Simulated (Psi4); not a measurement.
# C3H5Cl (SMILES C/C=C/Cl): B3LYP/6-31G(d) (spherical functions)

What is the vertical singlet–triplet gap of C3H5Cl at B3LYP/6-31G* (spherical functions)? 

The calculation is run with Psi4 1.11.

1 further run of the same task is left out (set aside as unsound or not needed).

**What was measured.**

From NIST CCCBDB, for the gas: dipole moment 1.97 D.

The runs below are set against these values where they give the same quantity.

### Step 1. The molecule

The species is C3H5Cl (9 atoms), meant as a singlet with charge 0. SMILES: `C/C=C/Cl`. Geometry: relaxed at PBE0-D4/def2-TZVP.

Bond lengths: C1–C2 1.489 Å, C2–C3 1.323 Å, C3–Cl4 1.723 Å, C1–H5 1.094 Å, C1–H6 1.091 Å, C1–H7 1.094 Å, C2–H8 1.086 Å, C3–H9 1.083 Å. Some angles: C1–C2–C3 123.3°, C2–C3–Cl4 123.4°, C1–C2–H8 117.8°, C3–C2–H8 118.8°, C2–C1–H5 110.9°, C2–C1–H6 111.7°, C2–C1–H7 110.9°, C2–C3–H9 123.5°, Cl4–C3–H9 113.2°, H5–C1–H6 108.2°.

### Step 2. Energy and forces at B3LYP/6-31G(d) (spherical functions)

File input.inp:

```
memory 1600 MB

molecule m {
  0 1
  C      0.174030     1.081720    -0.481760
  C      0.079560    -0.394680    -0.311190
  C     -0.271700    -0.974230     0.824660
  Cl    -0.380880    -2.682470     1.023190
  H     -0.499480     1.426620    -1.272190
  H     -0.080490     1.611010     0.438130
  H      1.185800     1.376040    -0.776810
  H      0.312930    -1.019920    -1.168380
  H     -0.519780    -0.424080     1.724330
  units angstrom
  symmetry c1
  no_reorient
  no_com
}

set {
  basis                6-31G*
  reference            rks
  puream               true
  e_convergence        1e-09
  d_convergence        1e-08
  scf_type             pk
  dft_radial_points    99
  dft_spherical_points 590
}

e_tot, wfn = gradient('b3lyp', return_wfn=True)
```

On the command line:

```console
$ psi4 -n 1 input.inp input.out
```

input.out:

```text
[...]
  Running in c1 symmetry.
[...]
  Nuclear repulsion =  142.331544706865827
[...]
  Multiplicity = 1
[...]
  Nalpha       = 20
  Nbeta        = 20
[...]
    Number of basis functions: 70
[...]
   @RKS iter   1:  -577.24072749989705   -1.57246e-01   9.68294e-03 DIIS/ADIIS
[...]
   @RKS iter  12:  -577.49890548203291   -1.02318e-12   1.66081e-09 DIIS
[...]
    Orbital Energies [Eh]
    ---------------------
    Doubly Occupied:
       1A   -101.523867     2A    -10.230488     3A    -10.195129
       4A    -10.185615     5A     -9.456805     6A     -7.219718
       7A     -7.210343     8A     -7.209896     9A     -0.872896
      10A     -0.784330    11A     -0.678793    12A     -0.570894
      13A     -0.472190    14A     -0.454469    15A     -0.425411
      16A     -0.388559    17A     -0.371647    18A     -0.356714
      19A     -0.307231    20A     -0.245732
[...]
  @RKS Final Energy:  -577.49890548203291
   => Energetics <=
    Nuclear Repulsion Energy =            142.3315447068658273
    One-Electron Energy =               -1074.6002066666083010
    Two-Electron Energy =                 392.2257438082359045
    DFT Exchange-Correlation Energy =     -37.4559873305263480
    Empirical Dispersion Energy =           0.0000000000000000
    VV10 Nonlocal Energy =                  0.0000000000000000
    Total Energy =                       -577.4989054820330239
[...]
 Multipole Moments:
 ------------------------------------------------------------------------------------
     Multipole            Electronic (a.u.)      Nuclear  (a.u.)        Total (a.u.)
 ------------------------------------------------------------------------------------
 L = 1.  Multiply by 2.5417464519 to convert [e a0] to [Debye]
 Dipole X            :         11.7724778          -11.6872758            0.0852020
 Dipole Y            :         84.5578542          -83.8196716            0.7381826
 Dipole Z            :        -31.4510605           31.2363603           -0.2147002
 Magnitude           :                                                    0.7734786
[...]
  -Total Gradient:
     Atom            X                  Y                   Z
    ------   -----------------  -----------------  -----------------
       1       -0.000432365944    -0.003812544223     0.001124713674
       2       -0.001926055914     0.001256657653     0.006634373224
       3        0.001718929835    -0.006699753838    -0.006543533137
       4        0.001093212472     0.013849244666    -0.002291698791
       5        0.001465630932    -0.001387159690     0.001727036072
       6        0.000465713283    -0.001621615421    -0.001751150056
       7       -0.002238991210    -0.001270056464     0.000634735270
       8       -0.000510114604     0.000416400968     0.001780614732
       9        0.000363532811    -0.000736197079    -0.001313823766
[...]
```

Wall time 17 s (1 thread of Intel Xeon Platinum 8488C (Sapphire Rapids), shared host); peak memory 1.1 GiB.

### Step 3. The triplet: a single-point energy at UB3LYP/6-31G(d) (spherical functions)

File c3h5cl.json:

```json
{
 "schema_name": "qcschema_input",
 "schema_version": 1,
 "molecule": {
  "schema_name": "qcschema_molecule",
  "schema_version": 2,
  "symbols": ["C", "C", "C", "Cl", "H", "H", "H", "H", "H"],
  "geometry": [0.32886904, 2.04415454, -0.91039446, 0.15034661, -0.74583711, -0.58806387, -0.51343859, -1.84102788, 1.55838155, -0.71975889, -5.06913364, 1.93354887, -0.9438804, 2.69592108, -2.40409068, -0.15210406, 3.04436768, 0.82794571, 2.24083724, 2.60033874, -1.46795815, 0.591352, -1.92736947, -2.20791821, -0.98224185, -0.80139505, 3.25851145],
  "molecular_charge": 0,
  "molecular_multiplicity": 3,
  "fix_symmetry": "c1"
 },
 "driver": "energy",
 "model": {
  "method": "b3lyp",
  "basis": "6-31G*"
 },
 "keywords": {
  "reference": "uks",
  "puream": true,
  "e_convergence": 1e-09,
  "d_convergence": 1e-08,
  "scf_type": "pk",
  "dft_radial_points": 99,
  "dft_spherical_points": 590,
  "maxiter": 100
 }
}
```

On the command line:

```console
$ psi4 --qcschema c3h5cl.json -n 1 --memory 1600MB
```

stdout:

```text
[...]
  Running in c1 symmetry.
[...]
  Nuclear repulsion =  142.331544729731547
[...]
  Multiplicity = 3
[...]
  Nalpha       = 21
  Nbeta        = 19
[...]
    Number of basis functions: 70
[...]
   @UKS iter   1:  -576.90582511527964    1.77657e-01   1.20355e-02 DIIS/ADIIS
[...]
   @UKS iter  14:  -577.34101200010446   -7.95808e-13   6.56630e-09 DIIS
[...]
   @S^2 Observed:                2.006877932E+00
[...]
    Orbital Energies [Eh]
    ---------------------
    Alpha Occupied:
       1A   -101.542758     2A    -10.222686     3A    -10.182470
       4A    -10.180856     5A     -9.473957     6A     -7.235683
       7A     -7.230399     8A     -7.226617     9A     -0.888608
      10A     -0.795879    11A     -0.688489    12A     -0.574963
      13A     -0.479416    14A     -0.454963    15A     -0.435271
      16A     -0.390968    17A     -0.383608    18A     -0.367992
      19A     -0.318186    20A     -0.288060    21A     -0.092371
    Alpha Virtual:
      22A      0.040273    23A      0.114284    24A      0.123305
      25A      0.164250    26A      0.165041    27A      0.169541
[...]
  @UKS Final Energy:  -577.34101200010446
   => Energetics <=
    Nuclear Repulsion Energy =            142.3315447297315472
    One-Electron Energy =               -1074.2760528806520597
    Two-Electron Energy =                 392.0939741536035399
    DFT Exchange-Correlation Energy =     -37.4904780027875901
    Empirical Dispersion Energy =           0.0000000000000000
    VV10 Nonlocal Energy =                  0.0000000000000000
    Total Energy =                       -577.3410120001044561
[...]
 Multipole Moments:
 ------------------------------------------------------------------------------------
     Multipole            Electronic (a.u.)      Nuclear  (a.u.)        Total (a.u.)
 ------------------------------------------------------------------------------------
 L = 1.  Multiply by 2.5417464519 to convert [e a0] to [Debye]
 Dipole X            :         -1.3236980            1.3744873            0.0507893
 Dipole Y            :         -9.3758563            9.9170871            0.5412308
 Dipole Z            :          3.5497638           -3.6673206           -0.1175569
 Magnitude           :                                                    0.5561744
[...]
```

The result, in JSON:

```text
{
 "driver": "energy",
 "model": {
  "method": "b3lyp",
  "basis": "6-31G*"
 },
 "success": true,
 "return_result": -577.3410120001045,
 "properties": {
  "calcinfo_nbasis": 70,
  "calcinfo_nmo": 70,
  "calcinfo_nalpha": 21,
  "calcinfo_nbeta": 19,
  "calcinfo_natom": 9,
  "nuclear_repulsion_energy": 142.33154472973155,
  "return_energy": -577.3410120001045,
  "scf_one_electron_energy": -1074.276052880652,
  "scf_two_electron_energy": 392.09397415360354,
  "scf_xc_energy": -37.49047800278759,
  "scf_dipole_moment": [0.05078930076834265, 0.5412307695699781, -0.11755687130934422],
  "scf_total_energy": -577.3410120001045,
  "scf_iterations": 14
 }
}
```

Wall time 22 s (1 thread of Intel Xeon Platinum 8488C (Sapphire Rapids), shared host); peak memory 1.1 GiB.

### Step 4. Outcome

Level: B3LYP/6-31G* (spherical functions).

| quantity | value |
| --- | --- |
| singlet: total energy | -577.49891 Eh |
| singlet: dipole moment | 1.97 D |
| singlet: HOMO energy | -6.69 eV |
| singlet: LUMO energy | 0.32 eV |
| singlet: HOMO–LUMO gap | 7.01 eV |
| singlet: largest force on an atom | 0.724 eV/Å |
| triplet: total energy | -577.34101 Eh |
| triplet: dipole moment | 1.41 D |
| triplet: HOMO energy (highest over α and β) | -2.51 eV |
| triplet: ⟨S²⟩ | 2.007 |
| vertical energy of the triplet above the singlet | 4.297 eV |

What this shows: At this shape the triplet lies 4.30 eV (415 kJ/mol) above the singlet. The largest force (singlet) is 0.72 eV/Å: the shape isn't a stationary point for this species at this level. At B3LYP/6-31G*: Experiment gives 1.97 D for the dipole moment (NIST CCCBDB), so the computed value is within 0.01 D.
